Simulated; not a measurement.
Task: Hf3N4 in space group I-43d (No. 220; Hf on 12a, N on 16c) is relaxed with the unnamed program at the PBEsol level (PAW). What lattice parameters of the conventional cell result?

Result: a = 6.651 Å.

Task: Give the free coordinates with the occupied sites.

Result: In one choice of origin and axes:

| atom | site | symmetry | x | y | z |
|---|---|---|---|---|---|
| Hf | 12a | -4.. | 0.0000 | 0.2500 | 0.3750 |
| N | 16c | .3. | 0.0697 | 0.0697 | 0.0697 |

Task: Is it a metal or does it have a gap at this level?

Result: A gap of 1.02 eV, direct.

Measured, for comparison: gap (eV) 1.80 [N 1s X-ray absorption and emission; temperature not stated; as given in Mikhail Yablonskikh, Dmytro Dzivenko, Judith Bourguille et al., physica status solidi (a) (2013), doi:10.1002/pssa.201330338] against 1.02 (0.91 with spin–orbit coupling); HSE06 2.03. The calculation is for a static lattice.

The cell was relaxed with PBEsol under the symmetry of its start. No spin polarisation was allowed. Scalar-relativistic: spin–orbit coupling is off unless named, which matters more the heavier the elements.

Potentials: the later of the program's two PAW sets.
